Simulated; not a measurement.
# SiHCl (singlet): wave-function methods side by side, cc-pVDZ, part 2 of 2

Gaussian basis; cc-pVDZ, core rule «outside noble gas», up to 10 orbitals frozen. Earlier steps stand in the parts before.

## Step 9: CCSDTQ on RHF

Input file in.yaml:

```yaml
crystal:
  periodic: [false, false, false]
  atoms:
    - {symbol: Si, position_ang: [0.000000, -0.097122, 1.110575]}
    - {symbol: Cl, position_ang: [0.000000, 0.042769, -0.932187]}
    - {symbol: H, position_ang: [0.000000, 1.201899, 1.843159]}
basis:
  gaussian: {orbitals: cc-pVDZ}
magnetization: {spin_polarized: false}
correlation: {method: ccsdtq, electrons: outside_noble_gas}
```

The run is started by

```
dft run in.yaml --threads 2 --pin off --events-out ev --progress --plain --max-ram 24576MiB --backend cuda --devices 0, --max-vram 18GiB
```

The program printed (excerpt; [...] marks lines left out):

```text
Functional definition: HF
  name "HF"
  cite "Fock, Z. Phys. 61, 126 (1930) doi:10.1007/BF01340294"
  parent pbe
[...]
777 factors; integrals over basis functions are off by at most 1.6e-7 eV
[...]
mean field -20381.26183099 eV, -748.9975573735 hartree, gradient 2.5e-6 eV, S^2 0.000000; 0 other end points of the search recorded, 0 dependent functions left out; unrestricted orbitals would lower it
10 core orbitals not correlated: weight in the atoms' cores, before any rotation towards them, 1.000 or more for the frozen orbitals, at most 0.000 for the correlated occupied ones
reference -20381.26183099 eV, -748.9975573735 hartree; 6, 6 occupied and 25, 25 virtual orbitals, 777 factors
second order -5.86111493 eV of doubles, -0.00000000 eV of singles
cycle   1  -6.44821651 eV  change   -5.9e-1 eV  update   8.1e-2
[...]
cycle  17  -6.92562361 eV  change   -8.2e-7 eV  update   6.1e-7
Total energy: -20388.18745461 eV, -749.2520693470 hartree
```

It took 21 s on 1 × H100 (card shared with other runs) with 2 threads of AMD EPYC 7R13, shared host; peak host memory 0.8 GiB.

From the report: correlation -6.9256 eV; T1 0.015; largest double amplitude 0.13.

## Step 10: CCSDTQ on UHF

Edit in.yaml of step 9 so:

```diff
@@ -8,3 +8,3 @@
   gaussian: {orbitals: cc-pVDZ}
-magnetization: {spin_polarized: false}
+magnetization: {spin_polarized: true, initial_magnetization: 0}
 correlation: {method: ccsdtq, electrons: outside_noble_gas}
```

The command is unchanged.

The program printed (excerpt; [...] marks lines left out):

```text
Functional definition: HF
  name "HF"
  cite "Fock, Z. Phys. 61, 126 (1930) doi:10.1007/BF01340294"
  parent pbe
[...]
777 factors; integrals over basis functions are off by at most 1.6e-7 eV
[...]
mean field -20381.40922483 eV, -749.0029739970 hartree, gradient 2.5e-6 eV, S^2 0.468885; 4 other end points of the search recorded, 0 dependent functions left out
determinant -20381.40922483 eV, -749.0029739970 hartree, with singles and doubles -20387.92608002 eV, -749.2424640081 hartree
determinant -20379.96991169 eV, -748.9500802148 hartree, with singles and doubles -20386.44709707 eV, -749.1881123873 hartree
determinant -20381.26183099 eV, -748.9975573735 hartree, with singles and doubles -20387.98373198 eV, -749.2445826786 hartree
10 core orbitals not correlated: weight in the atoms' cores, before any rotation towards them, 1.000 or more for the frozen orbitals, at most 0.000 for the correlated occupied ones
reference -20381.40922483 eV, -749.0029739970 hartree; 6, 6 occupied and 25, 25 virtual orbitals, 777 factors
second order -5.55353360 eV of doubles, -0.00000000 eV of singles
cycle   1  -6.10257476 eV  change   -5.5e-1 eV  update   7.9e-2
[...]
cycle  25  -6.77772573 eV  change    5.5e-7 eV  update   2.3e-7
Total energy: -20388.18695055 eV, -749.2520508234 hartree
```

Wall time 2.8 min (1 × H100 (card shared with other runs) with 2 threads of AMD EPYC 7R13, shared host); peak host memory 0.92 GiB.

From the report: ⟨S²⟩ of the determinant 0.469 (pure singlet: 0.00); correlation -6.7777 eV; T1 0.094; largest double amplitude 0.15.

## Step 11: CASSCF and MRCISD+Q, 12 electrons in 9 orbitals

Input file in.yaml:

```yaml
crystal:
  periodic: [false, false, false]
  atoms:
    - {symbol: Si, position_ang: [0.000000, -0.097122, 1.110575]}
    - {symbol: Cl, position_ang: [0.000000, 0.042769, -0.932187]}
    - {symbol: H, position_ang: [0.000000, 1.201899, 1.843159]}
basis:
  gaussian: {orbitals: cc-pVDZ}
correlation: {method: fic_mrcisd_q, electrons: outside_noble_gas, active_space: {window: {electrons: 12, orbitals: 9}, shells: [{species: Cl, l: s, shell: 3}, {species: Cl, l: p, shell: 3}, {species: H, l: s, shell: 1}, {species: Si, l: s, shell: 3}, {species: Si, l: p, shell: 3}]}}
```

The run is started by

```
dft run in.yaml --threads 1 --pin off --events-out ev --progress --plain --max-ram 4096MiB --backend cpu
```

The program printed (excerpt; [...] marks lines left out):

```text
Functional definition: HF
  name "HF"
  cite "Fock, Z. Phys. 61, 126 (1930) doi:10.1007/BF01340294"
  parent pbe
[...]
777 factors; integrals over basis functions are off by at most 1.6e-7 eV
[...]
mean field -20381.26183099 eV, -748.9975573735 hartree, gradient 2.5e-6 eV, S^2 0.000000; 0 other end points of the search recorded, 0 dependent functions left out; unrestricted orbitals would lower it
reference -20381.26183099 eV, -748.9975573735 hartree; 16, 16 occupied and 25, 25 virtual orbitals, 777 factors
state -20382.64831595 eV, -749.0485097557 hartree
contracted CI cycle   1: correlation 0.00000000 eV, 0.0000000000 hartree, residual 1.87e1 eV
contracted CI cycle   2: correlation -4.86298020 eV, -0.1787112261 hartree, residual 3.53e0 eV
contracted CI cycle   3: correlation -5.05851787 eV, -0.1858971030 hartree, residual 8.01e-1 eV
contracted CI cycle   4: correlation -5.06955119 eV, -0.1863025700 hartree, residual 1.91e-1 eV
contracted CI cycle   5: correlation -5.07016560 eV, -0.1863251490 hartree, residual 5.06e-2 eV
contracted CI cycle   6: correlation -5.07021380 eV, -0.1863269205 hartree, residual 1.51e-2 eV
contracted CI cycle   7: correlation -5.07021800 eV, -0.1863270749 hartree, residual 4.10e-3 eV
contracted CI cycle   8: correlation -5.07021829 eV, -0.1863270854 hartree, residual 1.09e-3 eV
state -20382.64831595 eV, -749.0485097557 hartree; corrected -20388.13479984 eV, -749.2501343200 hartree
Total energy: -20388.13479984 eV, -749.2501343200 hartree
Checks for a lower state left out: starts, orbital_swaps
```

It took 4.8 s on 1 thread of AMD EPYC 7R13, shared host; peak memory 0.37 GiB.

From the report: 3,528 determinants; active occupations 2.00, 2.00, 2.00, 1.99, 1.98, 1.90, 0.10, 0.03, 0.02.

## Step 12: CASSCF and NEVPT2, 12 electrons in 9 orbitals

Input file in.yaml:

```yaml
crystal:
  periodic: [false, false, false]
  atoms:
    - {symbol: Si, position_ang: [0.000000, -0.097122, 1.110575]}
    - {symbol: Cl, position_ang: [0.000000, 0.042769, -0.932187]}
    - {symbol: H, position_ang: [0.000000, 1.201899, 1.843159]}
basis:
  gaussian: {orbitals: cc-pVDZ}
correlation: {method: sc_nevpt2, electrons: outside_noble_gas, active_space: {window: {electrons: 12, orbitals: 9}, shells: [{species: Cl, l: s, shell: 3}, {species: Cl, l: p, shell: 3}, {species: H, l: s, shell: 1}, {species: Si, l: s, shell: 3}, {species: Si, l: p, shell: 3}]}}
```

Same command.

The program printed:

```text
Functional definition: HF
  name "HF"
  cite "Fock, Z. Phys. 61, 126 (1930) doi:10.1007/BF01340294"
  parent pbe
  exchange = exact_x
  correlation = 0
777 factors; integrals over basis functions are off by at most 1.6e-7 eV
mean field evaluation 1: about -20380.7364 eV, gradient 1.1e1 eV
mean field evaluation 2: about -20380.7392 eV, gradient 1.1e1 eV
mean field evaluation 4: about -20381.2515 eV, gradient 1.1e0 eV
mean field evaluation 8: about -20381.2618 eV, gradient 9.5e-4 eV
mean field -20381.26183099 eV, -748.9975573735 hartree, gradient 2.5e-6 eV, S^2 0.000000; 0 other end points of the search recorded, 0 dependent functions left out; unrestricted orbitals would lower it
reference -20381.26183099 eV, -748.9975573735 hartree; 16, 16 occupied and 25, 25 virtual orbitals, 777 factors
state -20382.64831595 eV, -749.0485097557 hartree
state -20382.64831595 eV, -749.0485097557 hartree; corrected -20386.88259657 eV, -749.2041166988 hartree
Total energy: -20386.88259657 eV, -749.2041166988 hartree
Checks for a lower state left out: starts, orbital_swaps
```

Run time: 3.1 s. Hardware: 1 thread of AMD EPYC 7R13, shared host.

From the report: 3,528 determinants; active occupations 2.00, 2.00, 2.00, 1.99, 1.98, 1.90, 0.10, 0.03, 0.02.

## Step 13: Natural occupations

Natural occupations of the CASSCF valence state about the gap (report; correlated orbitals 2 to 9): 1.998, 1.995, 1.985, 1.981, 1.901, 0.099, 0.025, 0.017. The count of effectively unpaired electrons, Σ n²(2 − n)², is 0.08; a single determinant of this spin has 0.

## Step 14: Misses and costs

The yardstick is RCCSDTQ, where the cluster series has nearly closed. Rows without a time come out of other runs: HF, MP2 and CCSD of CCSD(T), CCSDT of CCSDT(Q), CASSCF and MRCISD of the multireference runs.

| method | energy from the lowest RHF (meV) | from RCCSDTQ (meV) | time |
| --- | --- | --- | --- |
| RHF | 0.0 | +6925.7 |  |
| UHF | -147.4 | +6778.3 |  |
| RMP2 | -5861.1 | +1064.6 |  |
| UMP2 | -5700.9 | +1224.8 |  |
| CISD | -6148.6 | +777.1 | 0.6 s |
| RCCSD | -6722.0 | +203.7 |  |
| UCCSD | -6705.6 | +220.1 |  |
| RCCSD(T) | -6889.3 | +36.4 | 0.52 s |
| UCCSD(T) | -6876.8 | +48.9 | 1.7 s |
| BCCD(T) | -6890.4 | +35.3 | 0.51 s |
| RCCSDT | -6911.3 | +14.4 |  |
| UCCSDT | -6909.7 | +16.0 |  |
| RCCSDT(Q) | -6925.8 | -0.1 | 3.1 s |
| UCCSDT(Q) | -6926.0 | -0.3 | 16 s |
| RCCSDTQ | -6925.7 | 0 | 21 s (GPU) |
| UCCSDTQ | -6925.2 | +0.5 | 2.8 min (GPU) |
| CASSCF valence | -1386.6 | +5539.1 |  |
| NEVPT2 valence | -5620.8 | +1304.9 | 3.1 s |
| MRCISD valence | -6456.8 | +468.9 |  |
| MRCISD+Q valence | -6873.0 | +52.7 | 4.8 s |

Some runs used a GPU and others CPU threads alone; cost is compared among the CPU runs only.

Among the levels timed on like hardware, those that no quicker one beats, quickest first: BCCD(T) (0.51 s, +35.3 meV); RCCSDT(Q) (3.1 s, -0.1 meV).

## Step 15: Summary of results

What follows sums up all 2 parts.

```
                         quantity                                                             value
     RCCSDTQ below the RHF energy                                                        -6.9257 eV
                RMP2 from RCCSDTQ                                                       +1064.6 meV
                UMP2 from RCCSDTQ                                                       +1224.8 meV
               RCCSD from RCCSDTQ                                                        +203.7 meV
            RCCSD(T) from RCCSDTQ                                                         +36.4 meV
            UCCSD(T) from RCCSDTQ                                                         +48.9 meV
           RCCSDT(Q) from RCCSDTQ                                                          -0.1 meV
           UCCSDT(Q) from RCCSDTQ                                                          -0.3 meV
      NEVPT2 valence from RCCSDTQ                                                       +1304.9 meV
    MRCISD+Q valence from RCCSDTQ                                                         +52.7 meV
levels within 1 kcal/mol (43 meV)  RCCSD(T), BCCD(T), RCCSDT, UCCSDT, RCCSDT(Q), UCCSDT(Q), UCCSDTQ
                    T1 diagnostic                                                             0.014
   effectively unpaired electrons                                                              0.08
```

RCCSD(T) misses by +36.4 meV, 0.5 % of the correlation energy. One determinant dominates. Of the multireference levels listed MRCISD+Q valence comes nearest in total energy (+52.7 meV), which doesn't show that its space is the better one. These misses are within one basis, not against nature.

For cost: RCCSDT(Q) gets within 0.1 meV in 3.1 s; the quickest level in the cost chart, BCCD(T), takes 0.51 s and misses by 35.3 meV.
